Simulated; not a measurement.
For zinc-blende GaP, PBEsol (plane waves, PAW) gives:

- elastic constant C11 = 135 GPa
- elastic constant C44 = 67.4 GPa
- Voigt–Reuss–Hill shear modulus = 53.1 GPa

**Question.** What does Hartree–Fock (plane waves, PAW) give for the same quantities?

**Answer.** 
- elastic constant C11: 159 GPa (grows by 18 %)
- elastic constant C44: 82.9 GPa (goes up by 23 %)
- Voigt–Reuss–Hill shear modulus: 67.1 GPa (grows by 26 %)

For comparison: elastic constant C11 140 GPa (measured, temperature not stated, no zero-point or thermal correction; as tabulated in Råsander and Moram (2015), arXiv:1505.02379); elastic constant C44 70 GPa (measured, temperature not stated, not corrected to a static lattice; as tabulated in Råsander and Moram (2015), arXiv:1505.02379).

Changes are worked out from the printed values.

Unless a cell is named, each level is at its own relaxed cell (PBEsol 20.11, Hartree–Fock 21.35 Å³/atom).

The program's density-functional and Hartree–Fock values are scalar-relativistic unless marked +SOC, with PAW data made under PBE.
